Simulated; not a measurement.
# SiN₂H (sextet): trial inputs and their diagnosis

3 inputs are run for SiN₂H (sextet) as typed; the log has to tell whether the result can be used and what must change.

Method: the settings change from run to run; program: unnamed code, Gaussian basis.

25 further runs of the same task are left out: 5 for a known fault of the program, 8 that didn't finish, 12 set aside as unsound or not needed. Runs told in other sessions of the task aren't counted.

**1. The system**

The geometry is a PBE0/def2-TZVP stationary point (not a proven minimum) of the parent state, kept for this charge and spin.

4 atoms, charge 0, spin multiplicity 6.

Atoms are counted from 1 here; the program's logs count them from 0.

Bond lengths: N1–Si2 1.595 Å, N1–H4 1.005 Å, Si2–N3 1.809 Å. Angles: Si2–N1–H4 144.7°, N1–Si2–N3 105.3°.

**2. Input 1**

in.yaml reads:

```yaml
crystal:
  periodic: [false, false, false]
  atoms:
    - {symbol: N, position_ang: [0.000000, -0.484969, 1.254083]}
    - {symbol: Si, position_ang: [0.000000, 0.524235, 0.018749]}
    - {symbol: N, position_ang: [0.000000, -0.526367, -1.454098]}
    - {symbol: H, position_ang: [0.000000, -0.553520, 2.257049]}
basis:
  gaussian: {orbitals: 6-31G}
magnetization: {spin_polarized: false, initial_magnetization: 5}
correlation: {method: sc_nevpt2, electrons: all, active_space: {window: {electrons: 7, orbitals: 7}, places: [1, 2]}}
```

On the command line:

```sh
> dft run in.yaml --threads 1 --pin off --events-out ev --progress --plain --max-ram 2393MiB
```

What it wrote:

```text
Error: invalid value for `correlation.active_space`: name one of window, places and ras
```

Wall time 0.03 s (1 thread of Arm Neoverse V1, shared host).

What is wrong: The run was refused. The active space is defined twice. To mend it, keep one definition.

**3. Input 2**

in.yaml reads:

```yaml
crystal:
  periodic: [false, false, false]
  atoms:
    - {symbol: N, position_ang: [0.000000, -0.484969, 1.254083]}
    - {symbol: Si, position_ang: [0.000000, 0.524235, 0.018749]}
    - {symbol: N, position_ang: [0.000000, -0.526367, -1.454098]}
    - {symbol: H, position_ang: [0.000000, -0.553520, 2.257049]}
basis:
  gaussian: {orbitals: def2-SVP}
magnetization: {spin_polarized: false, initial_magnetization: 11}
hamiltonian: {xc: hf}
output: {forces: true, orbitals: {seedname: orbitals}}
```

Launched as before.

What it wrote, shortened:

```text
Functional definition: HF
  name "HF"
  cite "Fock, Z. Phys. 61, 126 (1930) doi:10.1007/BF01340294"
  parent pbe
[...]
502 factors; integrals over basis functions are off by at most 7.2e-4 eV
[...]
mean field -10802.69073790 eV, -396.9915622910 hartree, gradient 2.6e-5 eV, S^2 35.750000; 0 other end points of the search recorded, 0 dependent functions left out
[...]
reference -10802.69073790 eV, -396.9915622910 hartree; 20, 9 occupied and 31, 42 virtual orbitals, 502 factors
Total energy: -10802.69073790 eV, -396.9915622910 hartree
Atom 0 at     0.000000    -0.484969     1.254083 Å, force    -0.000000   -11.671663    -4.677113 eV/Å
Atom 1 at     0.000000     0.524235     0.018749 Å, force     0.000000    18.003577    -6.994535 eV/Å
Atom 2 at     0.000000    -0.526367    -1.454098 Å, force    -0.000000    -5.525579    -8.318041 eV/Å
Atom 3 at     0.000000    -0.553520     2.257049 Å, force     0.000000    -0.806335    19.989689 eV/Å
Dipole moment:    -0.000000    -0.843735    -0.742790 e Å
```

Run time: 0.45 s. Hardware: 1 thread of Arm Neoverse V1, shared host.

What is wrong: The run converged, which proves nothing about the input. Far too many unpaired electrons are asked for. Its energy belongs to the state of multiplicity 12, not to the sextet that was meant. Fix: set initial_magnetization to that of the wanted state.

**4. Input 3**

in.yaml reads:

```yaml
crystal:
  periodic: [false, false, false]
  atoms:
    - {symbol: N, position_ang: [0.000000, -0.484969, 1.254083]}
    - {symbol: Si, position_ang: [0.000000, 0.524235, 0.018749]}
    - {symbol: N, position_ang: [0.000000, -0.526367, -1.454098]}
    - {symbol: H, position_ang: [0.000000, -0.553520, 2.257049]}
basis:
  gaussian: {orbitals: STO-3G}
magnetization: {spin_polarized: false, initial_magnetization: 5}
correlation: {method: ccsd_t, frozen_orbitals: {"N": 0}}
output: {forces: true}
```

Launched as before.

What it wrote:

```text
Functional definition: HF
  name "HF"
  cite "Fock, Z. Phys. 61, 126 (1930) doi:10.1007/BF01340294"
  parent pbe
  exchange = exact_x
  correlation = 0
Error: "frozen_orbitals" has no count for Si
```

Run time: 0.03 s. Hardware: 1 thread of Arm Neoverse V1, shared host.

**Diagnosis.** The run was refused. The frozen-orbital counts are incomplete or too large. To mend it, leave frozen_orbitals out, or give each element a count that its core has.

**5. How the runs ended**

```csv
input,level,ended,cause,time
1,"NEVPT2(7,7)/6-31G",refused,the active space is defined twice,0.03 s
2,HF (ROHF)/def2-SVP,converged,far too many unpaired electrons are asked for,0.45 s
3,CCSD(T) on ROHF/STO-3G,refused,the frozen-orbital counts are incomplete or too large,0.03 s
```

2 refused, 1 converged. The input that converges on a wrong geometry or spin is the dangerous one: no error points at it, so geometry and ⟨S²⟩ have to be checked.
